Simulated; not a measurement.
# BSiH5 (singlet): wB97M-V, B2PLYP, RKS PBE0 over a scan of the distance B1–H4 along a hydrogen transfer, cc-pVDZ, part 2 of 3

Gaussian basis; cc-pVDZ, all electrons in the functionals, frozen cores in the correlation of double hybrids and RPA.

## 10. wB97M-V, 1.603 Å

in.yaml reads:

```yaml
crystal:
  periodic: [false, false, false]
  atoms:
    - {symbol: B, position_ang: [-2.122290, 0.040114, 0.000000]}
    - {symbol: H, position_ang: [-2.719023, 1.073685, 0.000000]}
    - {symbol: H, position_ang: [-2.719024, -0.993457, 0.000000]}
    - {symbol: H, position_ang: [-0.519290, 0.040114, 0.000000]}
    - {symbol: Si, position_ang: [0.920710, 0.040114, 0.000000]}
    - {symbol: H, position_ang: [1.532890, -0.834170, 1.090012]}
    - {symbol: H, position_ang: [1.532890, -0.834170, -1.090012]}
basis:
  gaussian: {orbitals: cc-pVDZ}
magnetization: {spin_polarized: true, initial_magnetization: 0}
hamiltonian: {xc: {name: wB97M-V}}
output: {orbitals: {seedname: orbitals}}
```

Launch:

```bash
$ dft run in.yaml --threads 1 --pin off --events-out ev --progress --plain --max-ram 2393MiB
```

Log, shortened:

```text
Functional definition: wB97M-V
  name "wB97M-V"
  cite "Mardirossian & Head-Gordon, J. Chem. Phys. 144, 214110 (2016) doi:10.1063/1.4952647"
  cite "Becke, J. Chem. Phys. 107, 8554 (1997) doi:10.1063/1.475007"
  cite "Vydrov & Van Voorhis, J. Chem. Phys. 133, 244103 (2010) doi:10.1063/1.3521275"
  # Of w^i u^j: cxij and so on, Table III.
[...]
  gx(w, u) = 1 - cx + cx01*u + cx10*w
[...]
529 factors; integrals over basis functions are off by at most 1.4e-3 eV
209 factors; integrals over basis functions are off by at most 1.4e-5 eV
[...]
mean field -8628.28105284 eV, -317.0834802330 hartree, gradient 1.0e-5 eV, S^2 0.000000; 2 other end points of the search recorded, 0 dependent functions left out
reference -8628.28109363 eV, -317.0834817318 hartree; 12, 12 occupied and 45, 45 virtual orbitals, 529 factors
Total energy: -8628.28109363 eV, -317.0834817318 hartree
```

It took 19 s on 1 thread of Arm Neoverse V2, shared host.

From the report: ⟨S²⟩ of the determinant 0.000 (pure singlet: 0.00).

From 1.427 Å: +0.788 eV.

## 11. B2PLYP, 1.110 Å

in.yaml reads:

```yaml
crystal:
  periodic: [false, false, false]
  atoms:
    - {symbol: B, position_ang: [-2.110980, 0.040114, 0.000000]}
    - {symbol: H, position_ang: [-2.707713, 1.073685, 0.000000]}
    - {symbol: H, position_ang: [-2.707714, -0.993457, 0.000000]}
    - {symbol: H, position_ang: [-1.000980, 0.040114, 0.000000]}
    - {symbol: Si, position_ang: [0.932020, 0.040114, 0.000000]}
    - {symbol: H, position_ang: [1.544200, -0.834170, 1.090012]}
    - {symbol: H, position_ang: [1.544200, -0.834170, -1.090012]}
basis:
  gaussian: {orbitals: cc-pVDZ}
magnetization: {spin_polarized: true, initial_magnetization: 0}
hamiltonian: {xc: {name: B2PLYP}}
correlation: {electrons: outside_noble_gas}
```

Same command.

Log, shortened:

```text
Functional definition: B2PLYP
  name "B2PLYP"
  cite "Grimme, J. Chem. Phys. 124, 034108 (2006) doi:10.1063/1.2148954"
  cite "Becke, Phys. Rev. A 38, 3098 (1988) doi:10.1103/PhysRevA.38.3098"
  cite "Lee, Yang & Parr, Phys. Rev. B 37, 785 (1988) doi:10.1103/PhysRevB.37.785"
[...]
530 factors; integrals over basis functions are off by at most 1.1e-3 eV
[...]
mean field -8624.72147222 eV, -316.9526680579 hartree, gradient 2.0e-6 eV, S^2 0.000000; 2 other end points of the search recorded, 0 dependent functions left out
6 core orbitals not correlated: weight in the atoms' cores, before any rotation towards them, 1.000 or more for the frozen orbitals, at most 0.000 for the correlated occupied ones
reference -8624.72162946 eV, -316.9526738364 hartree; 6, 6 occupied and 45, 45 virtual orbitals, 530 factors
second order -6.37507245 eV of doubles, -0.00000000 eV of singles
Total energy: -8626.44289902 eV, -317.0159293261 hartree
```

Wall time 2.9 s (1 thread of Arm Neoverse V2, shared host).

From the report: ⟨S²⟩ of the determinant 0.000 (pure singlet: 0.00).

## 12. B2PLYP, 1.194 Å

in.yaml reads:

```yaml
crystal:
  periodic: [false, false, false]
  atoms:
    - {symbol: B, position_ang: [-2.112895, 0.040114, 0.000000]}
    - {symbol: H, position_ang: [-2.709628, 1.073685, 0.000000]}
    - {symbol: H, position_ang: [-2.709629, -0.993457, 0.000000]}
    - {symbol: H, position_ang: [-0.919430, 0.040114, 0.000000]}
    - {symbol: Si, position_ang: [0.930105, 0.040114, 0.000000]}
    - {symbol: H, position_ang: [1.542285, -0.834170, 1.090012]}
    - {symbol: H, position_ang: [1.542285, -0.834170, -1.090012]}
basis:
  gaussian: {orbitals: cc-pVDZ}
magnetization: {spin_polarized: true, initial_magnetization: 0}
hamiltonian: {xc: {name: B2PLYP}}
correlation: {electrons: outside_noble_gas}
```

The command is unchanged.

Log, shortened:

```text
Functional definition: B2PLYP
  name "B2PLYP"
  cite "Grimme, J. Chem. Phys. 124, 034108 (2006) doi:10.1063/1.2148954"
  cite "Becke, Phys. Rev. A 38, 3098 (1988) doi:10.1103/PhysRevA.38.3098"
  cite "Lee, Yang & Parr, Phys. Rev. B 37, 785 (1988) doi:10.1103/PhysRevB.37.785"
[...]
530 factors; integrals over basis functions are off by at most 1.3e-3 eV
[...]
mean field -8624.80300944 eV, -316.9556644955 hartree, gradient 2.1e-6 eV, S^2 0.000000; 2 other end points of the search recorded, 0 dependent functions left out
6 core orbitals not correlated: weight in the atoms' cores, before any rotation towards them, 1.000 or more for the frozen orbitals, at most 0.000 for the correlated occupied ones
reference -8624.80316611 eV, -316.9556702530 hartree; 6, 6 occupied and 45, 45 virtual orbitals, 530 factors
second order -6.44596592 eV of doubles, -0.00000000 eV of singles
Total energy: -8626.54357691 eV, -317.0196291702 hartree
```

Wall time 3.5 s (1 thread of Arm Neoverse V2, shared host).

From the report: ⟨S²⟩ of the determinant 0.000 (pure singlet: 0.00).

## 13. B2PLYP, 1.252 Å

in.yaml reads:

```yaml
crystal:
  periodic: [false, false, false]
  atoms:
    - {symbol: B, position_ang: [-2.114238, 0.040114, 0.000000]}
    - {symbol: H, position_ang: [-2.710971, 1.073685, 0.000000]}
    - {symbol: H, position_ang: [-2.710971, -0.993457, 0.000000]}
    - {symbol: H, position_ang: [-0.862238, 0.040114, 0.000000]}
    - {symbol: Si, position_ang: [0.928762, 0.040114, 0.000000]}
    - {symbol: H, position_ang: [1.540942, -0.834170, 1.090012]}
    - {symbol: H, position_ang: [1.540942, -0.834170, -1.090012]}
basis:
  gaussian: {orbitals: cc-pVDZ}
magnetization: {spin_polarized: true, initial_magnetization: 0}
hamiltonian: {xc: {name: B2PLYP}}
correlation: {electrons: outside_noble_gas}
```

Launched as before.

Log, shortened:

```text
Functional definition: B2PLYP
  name "B2PLYP"
  cite "Grimme, J. Chem. Phys. 124, 034108 (2006) doi:10.1063/1.2148954"
  cite "Becke, Phys. Rev. A 38, 3098 (1988) doi:10.1103/PhysRevA.38.3098"
  cite "Lee, Yang & Parr, Phys. Rev. B 37, 785 (1988) doi:10.1103/PhysRevB.37.785"
[...]
529 factors; integrals over basis functions are off by at most 1.2e-3 eV
[...]
mean field -8624.75389961 eV, -316.9538597426 hartree, gradient 2.2e-6 eV, S^2 0.000000; 2 other end points of the search recorded, 0 dependent functions left out
6 core orbitals not correlated: weight in the atoms' cores, before any rotation towards them, 1.000 or more for the frozen orbitals, at most 0.000 for the correlated occupied ones
reference -8624.75405589 eV, -316.9538654856 hartree; 6, 6 occupied and 45, 45 virtual orbitals, 529 factors
second order -6.50284757 eV of doubles, -0.00000000 eV of singles
Total energy: -8626.50982473 eV, -317.0183888005 hartree
```

Run time: 3.5 s. Hardware: 1 thread of Arm Neoverse V2, shared host.

From the report: ⟨S²⟩ of the determinant 0.000 (pure singlet: 0.00).

## 14. B2PLYP, 1.310 Å

in.yaml reads:

```yaml
crystal:
  periodic: [false, false, false]
  atoms:
    - {symbol: B, position_ang: [-2.115568, 0.040114, 0.000000]}
    - {symbol: H, position_ang: [-2.712302, 1.073685, 0.000000]}
    - {symbol: H, position_ang: [-2.712302, -0.993457, 0.000000]}
    - {symbol: H, position_ang: [-0.805568, 0.040114, 0.000000]}
    - {symbol: Si, position_ang: [0.927432, 0.040114, 0.000000]}
    - {symbol: H, position_ang: [1.539612, -0.834170, 1.090012]}
    - {symbol: H, position_ang: [1.539612, -0.834170, -1.090012]}
basis:
  gaussian: {orbitals: cc-pVDZ}
magnetization: {spin_polarized: true, initial_magnetization: 0}
hamiltonian: {xc: {name: B2PLYP}}
correlation: {electrons: outside_noble_gas}
```

Same command.

Log, shortened:

```text
Functional definition: B2PLYP
  name "B2PLYP"
  cite "Grimme, J. Chem. Phys. 124, 034108 (2006) doi:10.1063/1.2148954"
  cite "Becke, Phys. Rev. A 38, 3098 (1988) doi:10.1103/PhysRevA.38.3098"
  cite "Lee, Yang & Parr, Phys. Rev. B 37, 785 (1988) doi:10.1103/PhysRevB.37.785"
[...]
529 factors; integrals over basis functions are off by at most 1.2e-3 eV
[...]
mean field -8624.64349329 eV, -316.9498023849 hartree, gradient 2.4e-6 eV, S^2 0.000000; 2 other end points of the search recorded, 0 dependent functions left out
6 core orbitals not correlated: weight in the atoms' cores, before any rotation towards them, 1.000 or more for the frozen orbitals, at most 0.000 for the correlated occupied ones
reference -8624.64364921 eV, -316.9498081149 hartree; 6, 6 occupied and 45, 45 virtual orbitals, 529 factors
second order -6.56556283 eV of doubles, -0.00000000 eV of singles
Total energy: -8626.41635117 eV, -317.0149537105 hartree
```

It took 3.5 s on 1 thread of Arm Neoverse V2, shared host.

From the report: ⟨S²⟩ of the determinant 0.000 (pure singlet: 0.00).

## 15. B2PLYP, 1.369 Å

in.yaml reads:

```yaml
crystal:
  periodic: [false, false, false]
  atoms:
    - {symbol: B, position_ang: [-2.116922, 0.040114, 0.000000]}
    - {symbol: H, position_ang: [-2.713655, 1.073685, 0.000000]}
    - {symbol: H, position_ang: [-2.713656, -0.993457, 0.000000]}
    - {symbol: H, position_ang: [-0.747922, 0.040114, 0.000000]}
    - {symbol: Si, position_ang: [0.926078, 0.040114, 0.000000]}
    - {symbol: H, position_ang: [1.538258, -0.834170, 1.090012]}
    - {symbol: H, position_ang: [1.538258, -0.834170, -1.090012]}
basis:
  gaussian: {orbitals: cc-pVDZ}
magnetization: {spin_polarized: true, initial_magnetization: 0}
hamiltonian: {xc: {name: B2PLYP}}
correlation: {electrons: outside_noble_gas}
```

Same command.

Log, shortened:

```text
Functional definition: B2PLYP
  name "B2PLYP"
  cite "Grimme, J. Chem. Phys. 124, 034108 (2006) doi:10.1063/1.2148954"
  cite "Becke, Phys. Rev. A 38, 3098 (1988) doi:10.1103/PhysRevA.38.3098"
  cite "Lee, Yang & Parr, Phys. Rev. B 37, 785 (1988) doi:10.1103/PhysRevB.37.785"
[...]
529 factors; integrals over basis functions are off by at most 1.2e-3 eV
[...]
mean field -8624.48316516 eV, -316.9439104350 hartree, gradient 2.8e-6 eV, S^2 0.000000; 2 other end points of the search recorded, 0 dependent functions left out
6 core orbitals not correlated: weight in the atoms' cores, before any rotation towards them, 1.000 or more for the frozen orbitals, at most 0.000 for the correlated occupied ones
reference -8624.48332079 eV, -316.9439161541 hartree; 6, 6 occupied and 45, 45 virtual orbitals, 529 factors
second order -6.63652963 eV of doubles, -0.00000000 eV of singles
Total energy: -8626.27518379 eV, -317.0097659048 hartree
```

It took 3.6 s on 1 thread of Arm Neoverse V2, shared host.

From the report: ⟨S²⟩ of the determinant 0.000 (pure singlet: 0.00).

## 16. B2PLYP, 1.427 Å

in.yaml reads:

```yaml
crystal:
  periodic: [false, false, false]
  atoms:
    - {symbol: B, position_ang: [-2.118253, 0.040114, 0.000000]}
    - {symbol: H, position_ang: [-2.714986, 1.073685, 0.000000]}
    - {symbol: H, position_ang: [-2.714986, -0.993457, 0.000000]}
    - {symbol: H, position_ang: [-0.691253, 0.040114, 0.000000]}
    - {symbol: Si, position_ang: [0.924747, 0.040114, 0.000000]}
    - {symbol: H, position_ang: [1.536928, -0.834170, 1.090012]}
    - {symbol: H, position_ang: [1.536928, -0.834170, -1.090012]}
basis:
  gaussian: {orbitals: cc-pVDZ}
magnetization: {spin_polarized: true, initial_magnetization: 0}
hamiltonian: {xc: {name: B2PLYP}}
correlation: {electrons: outside_noble_gas}
```

The command is unchanged.

Log, shortened:

```text
Functional definition: B2PLYP
  name "B2PLYP"
  cite "Grimme, J. Chem. Phys. 124, 034108 (2006) doi:10.1063/1.2148954"
  cite "Becke, Phys. Rev. A 38, 3098 (1988) doi:10.1103/PhysRevA.38.3098"
  cite "Lee, Yang & Parr, Phys. Rev. B 37, 785 (1988) doi:10.1103/PhysRevB.37.785"
[...]
529 factors; integrals over basis functions are off by at most 1.2e-3 eV
[...]
mean field -8624.28764062 eV, -316.9367250407 hartree, gradient 3.2e-6 eV, S^2 0.000000; 4 other end points of the search recorded, 0 dependent functions left out
6 core orbitals not correlated: weight in the atoms' cores, before any rotation towards them, 1.000 or more for the frozen orbitals, at most 0.000 for the correlated occupied ones
reference -8624.28779602 eV, -316.9367307517 hartree; 6, 6 occupied and 45, 45 virtual orbitals, 529 factors
second order -6.71417852 eV of doubles, -0.00000000 eV of singles
Total energy: -8626.10062422 eV, -317.0033509592 hartree
```

Run time: 4.7 s. Hardware: 1 thread of Arm Neoverse V2, shared host.

From the report: ⟨S²⟩ of the determinant 0.000 (pure singlet: 0.00).

## 17. B2PLYP, 1.486 Å

in.yaml reads:

```yaml
crystal:
  periodic: [false, false, false]
  atoms:
    - {symbol: B, position_ang: [-2.119606, 0.040114, 0.000000]}
    - {symbol: H, position_ang: [-2.716339, 1.073685, 0.000000]}
    - {symbol: H, position_ang: [-2.716340, -0.993457, 0.000000]}
    - {symbol: H, position_ang: [-0.633606, 0.040114, 0.000000]}
    - {symbol: Si, position_ang: [0.923394, 0.040114, 0.000000]}
    - {symbol: H, position_ang: [1.535574, -0.834170, 1.090012]}
    - {symbol: H, position_ang: [1.535574, -0.834170, -1.090012]}
basis:
  gaussian: {orbitals: cc-pVDZ}
magnetization: {spin_polarized: true, initial_magnetization: 0}
hamiltonian: {xc: {name: B2PLYP}}
correlation: {electrons: outside_noble_gas}
```

Launched as before.

Log, shortened:

```text
Functional definition: B2PLYP
  name "B2PLYP"
  cite "Grimme, J. Chem. Phys. 124, 034108 (2006) doi:10.1063/1.2148954"
  cite "Becke, Phys. Rev. A 38, 3098 (1988) doi:10.1103/PhysRevA.38.3098"
  cite "Lee, Yang & Parr, Phys. Rev. B 37, 785 (1988) doi:10.1103/PhysRevB.37.785"
[...]
529 factors; integrals over basis functions are off by at most 1.2e-3 eV
[...]
mean field -8624.06161417 eV, -316.9284187218 hartree, gradient 1.8e-6 eV, S^2 0.138381; 5 other end points of the search recorded, 0 dependent functions left out
6 core orbitals not correlated: weight in the atoms' cores, before any rotation towards them, 1.000 or more for the frozen orbitals, at most 0.000 for the correlated occupied ones
reference -8624.06176982 eV, -316.9284244420 hartree; 6, 6 occupied and 45, 45 virtual orbitals, 529 factors
second order -6.65394323 eV of doubles, -0.00000000 eV of singles
Total energy: -8625.85833450 eV, -316.9944469760 hartree
```

Run time: 6 s. Hardware: 1 thread of Arm Neoverse V2, shared host.

From the report: ⟨S²⟩ of the determinant 0.138 (pure singlet: 0.00).

From 1.427 Å: +0.242 eV.

## 18. B2PLYP, 1.544 Å

in.yaml reads:

```yaml
crystal:
  periodic: [false, false, false]
  atoms:
    - {symbol: B, position_ang: [-2.120937, 0.040114, 0.000000]}
    - {symbol: H, position_ang: [-2.717670, 1.073685, 0.000000]}
    - {symbol: H, position_ang: [-2.717670, -0.993457, 0.000000]}
    - {symbol: H, position_ang: [-0.576937, 0.040114, 0.000000]}
    - {symbol: Si, position_ang: [0.922063, 0.040114, 0.000000]}
    - {symbol: H, position_ang: [1.534244, -0.834170, 1.090012]}
    - {symbol: H, position_ang: [1.534244, -0.834170, -1.090012]}
basis:
  gaussian: {orbitals: cc-pVDZ}
magnetization: {spin_polarized: true, initial_magnetization: 0}
hamiltonian: {xc: {name: B2PLYP}}
correlation: {electrons: outside_noble_gas}
```

The command is unchanged.

Log, shortened:

```text
Functional definition: B2PLYP
  name "B2PLYP"
  cite "Grimme, J. Chem. Phys. 124, 034108 (2006) doi:10.1063/1.2148954"
  cite "Becke, Phys. Rev. A 38, 3098 (1988) doi:10.1103/PhysRevA.38.3098"
  cite "Lee, Yang & Parr, Phys. Rev. B 37, 785 (1988) doi:10.1103/PhysRevB.37.785"
[...]
529 factors; integrals over basis functions are off by at most 1.3e-3 eV
[...]
mean field -8623.82885182 eV, -316.9198648633 hartree, gradient 4.3e-6 eV, S^2 0.300496; 6 other end points of the search recorded, 0 dependent functions left out
6 core orbitals not correlated: weight in the atoms' cores, before any rotation towards them, 1.000 or more for the frozen orbitals, at most 0.000 for the correlated occupied ones
reference -8623.82900770 eV, -316.9198705918 hartree; 6, 6 occupied and 45, 45 virtual orbitals, 529 factors
second order -6.54680363 eV of doubles, -0.00000000 eV of singles
Total energy: -8625.59664468 eV, -316.9848300527 hartree
```

It took 4.8 s on 1 thread of Arm Neoverse V2, shared host.

From the report: ⟨S²⟩ of the determinant 0.300 (pure singlet: 0.00).

From 1.427 Å: +0.504 eV.

(Continued in part 3 of 3.)
